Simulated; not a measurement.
# Si2O (quintet): correlated methods under varied settings

What do other methods and options give for Si2O (quintet) at this geometry, and how long do they take?

Computed with an electronic-structure code, Gaussian basis. Level: the settings change from run to run.

41 further runs of the same task are left out: 10 for a known fault of the program, 19 that didn't finish, 12 set aside as unsound or not needed.

## Step 1: The system

The geometry is a PBE0/def2-TZVP stationary point (not a proven minimum) of the parent state, kept for this charge and spin.

3 atoms, charge 0, spin multiplicity 5.

Atoms are counted from 1 here; the program's logs count them from 0.

Bond lengths: Si1–O2 1.638 Å, O2–Si3 1.638 Å. Angles: Si1–O2–Si3 180.0°.

## Step 2: CCSD on UHF/6-31G*

in.yaml

```yaml
crystal:
  periodic: [false, false, false]
  atoms:
    - {symbol: Si, position_ang: [0.000000, 0.000000, 1.638100]}
    - {symbol: O, position_ang: [0.000000, 0.000000, 0.000000]}
    - {symbol: Si, position_ang: [0.000000, 0.000000, -1.638100]}
basis:
  gaussian: {orbitals: "6-31G*"}
magnetization: {spin_polarized: true, initial_magnetization: 4}
correlation: {method: ccsd, electrons: valence}
accuracy: high
scf: {lower_state_search: off}
```

The run is started by

```
$ dft run in.yaml --threads 1 --pin off --events-out ev --progress --plain --max-ram 2393MiB
```

Output, cut to the lines that bear on the results:

```text
Functional definition: HF
  name "HF"
  cite "Fock, Z. Phys. 61, 126 (1930) doi:10.1007/BF01340294"
  parent pbe
[...]
919 factors; integrals over basis functions are off by at most 3.8e-9 eV
[...]
mean field -17757.17065225 eV, -652.5639852277 hartree, gradient 3.3e-8 eV, S^2 6.015964; 0 other end points of the search recorded, 0 dependent functions left out
11 core orbitals not correlated: weight in the atoms' cores, before any rotation towards them, 1.000 or more for the frozen orbitals, at most 0.000 for the correlated occupied ones
reference -17757.17065225 eV, -652.5639852277 hartree; 9, 5 occupied and 33, 37 virtual orbitals, 919 factors
second order -7.19956320 eV of doubles, -0.00000000 eV of singles
cycle   1  -7.35217006 eV  change   -1.5e-1 eV  update   9.7e-2
[...]
cycle  30  -7.75630225 eV  change   1.6e-10 eV  update  4.3e-10
Total energy: -17764.92695450 eV, -652.8490240779 hartree
Checks for a lower state left out: stability, starts, cluster_reference, orbital_swaps, neighbouring_geometries, increment
```

Run time: 2.3 s. Hardware: 1 thread of Arm Neoverse V2, shared host.

From the report: ⟨S²⟩ of the determinant 6.016 (pure quintet: 6.00); correlation -7.7563 eV; T1 0.030; largest double amplitude 0.09.

## Step 3: BCCD(T)/STO-3G

in.yaml

```yaml
crystal:
  periodic: [false, false, false]
  atoms:
    - {symbol: Si, position_ang: [0.000000, 0.000000, 1.638100]}
    - {symbol: O, position_ang: [0.000000, 0.000000, 0.000000]}
    - {symbol: Si, position_ang: [0.000000, 0.000000, -1.638100]}
basis:
  gaussian: {orbitals: STO-3G}
magnetization: {spin_polarized: true, initial_magnetization: 4}
hamiltonian: {xc: {name: PBE}}
correlation: {method: bccd_t, electrons: outside_noble_gas}
scf: {lower_state_search: full}
```

The command is unchanged.

Output, cut to the lines that bear on the results:

```text
Functional definition: PBE
  name "PBE"
  cite "Perdew, Burke & Ernzerhof, Phys. Rev. Lett. 77, 3865 (1996) doi:10.1103/PhysRevLett.77.3865"
  parent pbe
[...]
262 factors; integrals over basis functions are off by at most 2.9e-5 eV
[...]
mean field -17571.81890025 eV, -645.7524339777 hartree, gradient 8.5e-6 eV, S^2 6.012236; 15 other end points of the search recorded, 0 dependent functions left out
11 core orbitals not correlated: weight in the atoms' cores, before any rotation towards them, 0.999 or more for the frozen orbitals, at most 0.000 for the correlated occupied ones
reference -17544.34385698 eV, -644.7427447606 hartree; 9, 5 occupied and 3, 7 virtual orbitals, 262 factors
second order -3.70591551 eV of doubles, -0.36689674 eV of singles
cycle   1  -3.57695728 eV  change   -4.9e-1 eV  update   1.2e-1
[...]
cycle  14  -4.17498255 eV  change   -1.3e-6 eV  update   2.3e-6
perturbative correction -0.28118118 eV, -0.0103332178 hartree
WARN: these amplitudes may be one of several solutions (largest doubles amplitude 0.34, level shift 5.22 eV)
Total energy: -17548.80002071 eV, -644.9065057573 hartree
```

Wall time 5.5 s (1 thread of Arm Neoverse V2, shared host).

From the report: ⟨S²⟩ of the determinant 6.012 (pure quintet: 6.00); correlation -4.4562 eV; largest double amplitude 0.34. The report flags that the cluster equations may have other roots.

## Step 4: FCI/STO-3G

in.yaml

```yaml
crystal:
  periodic: [false, false, false]
  atoms:
    - {symbol: Si, position_ang: [0.000000, 0.000000, 1.638100]}
    - {symbol: O, position_ang: [0.000000, 0.000000, 0.000000]}
    - {symbol: Si, position_ang: [0.000000, 0.000000, -1.638100]}
basis:
  gaussian: {orbitals: STO-3G}
magnetization: {spin_polarized: false, initial_magnetization: 4}
correlation: {method: fci, electrons: outside_noble_gas}
```

Launched as before.

Output, cut to the lines that bear on the results:

```text
Functional definition: HF
  name "HF"
  cite "Fock, Z. Phys. 61, 126 (1930) doi:10.1007/BF01340294"
  parent pbe
[...]
394 factors; integrals over basis functions are off by at most 2.5e-8 eV
[...]
mean field -17546.09489150 eV, -644.8070940925 hartree, gradient 7.3e-6 eV, S^2 6.000000; 13 other end points of the search recorded, 0 dependent functions left out
[...]
determinant -17544.73828393 eV, -644.7572396836 hartree, with singles and doubles -17546.70024906 eV, -644.8293405722 hartree
determinant -17544.65197355 eV, -644.7540678359 hartree, with singles and doubles -17548.69448074 eV, -644.9026272349 hartree
determinant -17544.39871760 eV, -644.7447608514 hartree, with singles and doubles -17546.24962500 eV, -644.8127804437 hartree
determinant -17542.46534090 eV, -644.6737105679 hartree, with singles and doubles -17547.36781403 eV, -644.8538731325 hartree
11 core orbitals not correlated: weight in the atoms' cores, before any rotation towards them, 1.000 or more for the frozen orbitals, at most 0.000 for the correlated occupied ones
reference -17544.73828393 eV, -644.7572396836 hartree; 9, 5 occupied and 3, 7 virtual orbitals, 394 factors
state -17549.01580874 eV, -644.9144358212 hartree
11 core orbitals not correlated: weight in the atoms' cores, before any rotation towards them, 1.000 or more for the frozen orbitals, at most 0.000 for the correlated occupied ones
state -17549.01658371 eV, -644.9144643007 hartree
Total energy: -17549.01658371 eV, -644.9144643007 hartree
```

It took 3.2 s on 1 thread of Arm Neoverse V2, shared host.

From the report: 21,780 determinants, symmetry B3g.

## Step 5: NEVPT2(4,6)/cc-pVDZ

Changes to in.yaml since step 4:

```diff
@@ -7,4 +7,4 @@
 basis:
-  gaussian: {orbitals: STO-3G}
+  gaussian: {orbitals: cc-pVDZ, fitting: {mean_field: def2-universal-jkfit}}
 magnetization: {spin_polarized: false, initial_magnetization: 4}
-correlation: {method: fci, electrons: outside_noble_gas}
+correlation: {method: sc_nevpt2, electrons: outside_noble_gas, active_space: {window: {electrons: 4, orbitals: 6}}}
```

Launched as before.

Output, cut to the lines that bear on the results:

```text
Functional definition: HF
  name "HF"
  cite "Fock, Z. Phys. 61, 126 (1930) doi:10.1007/BF01340294"
  parent pbe
[...]
333 factors; integrals over basis functions are off by at most 8.9e-2 eV
[...]
mean field -17757.88650537 eV, -652.5902923447 hartree, gradient 1.2e-6 eV, S^2 6.000000; 12 other end points of the search recorded, 0 dependent functions left out
reference -17756.06067974 eV, -652.5231944903 hartree; 20, 16 occupied and 30, 34 virtual orbitals, 333 factors
state -17758.00863655 eV, -652.5947805827 hartree
state -17758.00863655 eV, -652.5947805827 hartree; corrected -17765.42792234 eV, -652.8674343063 hartree
Total energy: -17765.42792234 eV, -652.8674343063 hartree
```

Run time: 9.5 s. Hardware: 1 thread of Arm Neoverse V2, shared host.

From the report: 4 determinants; active occupations 1.00, 1.00, 1.00, 1.00, 0.00, 0.00.

## Step 6: CCSD on ROHF/cc-pVDZ

in.yaml

```yaml
crystal:
  periodic: [false, false, false]
  atoms:
    - {symbol: Si, position_ang: [0.000000, 0.000000, 1.638100]}
    - {symbol: O, position_ang: [0.000000, 0.000000, 0.000000]}
    - {symbol: Si, position_ang: [0.000000, 0.000000, -1.638100]}
basis:
  gaussian: {orbitals: cc-pVDZ}
magnetization: {spin_polarized: false, initial_magnetization: 4}
correlation: {method: ccsd, electrons: all}
accuracy: high
output: {forces: true}
```

The command is unchanged.

Output, cut to the lines that bear on the results:

```text
Functional definition: HF
  name "HF"
  cite "Fock, Z. Phys. 61, 126 (1930) doi:10.1007/BF01340294"
  parent pbe
[...]
979 factors; integrals over basis functions are off by at most 3.0e-9 eV
[...]
mean field -17757.88810763 eV, -652.5903512264 hartree, gradient 2.3e-8 eV, S^2 6.000000; 15 other end points of the search recorded, 0 dependent functions left out
[...]
determinant -17757.88810763 eV, -652.5903512264 hartree, with singles and doubles -17766.43957049 eV, -652.9046116903 hartree
determinant -17756.06236702 eV, -652.5232564967 hartree, with singles and doubles -17766.18760937 eV, -652.8953522900 hartree
determinant -17754.96216067 eV, -652.4828246591 hartree, with singles and doubles -17765.35776845 eV, -652.8648561987 hartree
determinant -17754.72949309 eV, -652.4742742832 hartree, with singles and doubles -17765.23360467 eV, -652.8602932639 hartree
[...]
determinant -17757.88810763 eV, -652.5903512264 hartree, with singles and doubles -17766.44868747 eV, -652.9049467332 hartree
determinant -17756.06236702 eV, -652.5232564967 hartree, with singles and doubles -17766.18941052 eV, -652.8954184810 hartree
reference -17757.88810763 eV, -652.5903512264 hartree; 20, 16 occupied and 30, 34 virtual orbitals, 979 factors
second order -7.87964918 eV of doubles, -0.08244354 eV of singles
cycle   1  -8.56058197 eV  change   -2.1e-6 eV  update   2.9e-6
[...]
cycle  13  -8.56057855 eV  change    3.6e-9 eV  update   3.0e-9
[...]
WARN: the results are in doubt because the forces break the atoms' symmetry
Total energy: -17766.44868618 eV, -652.9049466857 hartree
Atom 0 at     0.000000     0.000000     1.638100 Å, force     0.000000    -0.000000     1.942315 eV/Å
Atom 1 at     0.000000     0.000000     0.000000 Å, force    -0.000000    -0.000000    -0.317751 eV/Å
Atom 2 at     0.000000     0.000000    -1.638100 Å, force     0.000000     0.000000    -1.624563 eV/Å
Dipole moment:    -0.000000    -0.000000     0.159419 e Å
In doubt: the forces break the atoms' symmetry
```

It took 72 s on 1 thread of Arm Neoverse V2, shared host; peak memory 0.45 GiB.

From the report: correlation -8.5606 eV; T1 0.020; largest double amplitude 0.09. The program marks this result as in doubt; its last lines say why.

## Step 7: All runs side by side

 † marks a result that the program doubts.

| level | correlated | functions | energy (eV) | time |
| --- | --- | --- | --- | --- |
| CCSD on UHF/6-31G* | valence | 53 | -17764.9270 | 2.3 s |
| BCCD(T)/STO-3G (on PBE orbitals) † | outside noble gas | 23 | -17548.8000 | 5.5 s |
| FCI/STO-3G | outside noble gas | 23 | -17549.0166 | 3.2 s |
| NEVPT2(4,6)/cc-pVDZ | outside noble gas | 50 | -17765.4279 | 9.5 s |
| CCSD on ROHF/cc-pVDZ † | all | 50 | -17766.4487 | 72 s |

## Step 8: What came out

| quantity | value |
| --- | --- |
| runs | 5 |
| quickest | CCSD on UHF/6-31G*, 2.3 s |
| slowest | CCSD on ROHF/cc-pVDZ †, 72 s |

In words: Total energies in different bases, with other cores or another treatment of relativity can't be set against each other. CCSD on ROHF/cc-pVDZ † took 32 times as long as CCSD on UHF/6-31G*; the jobs differ in more than the method.
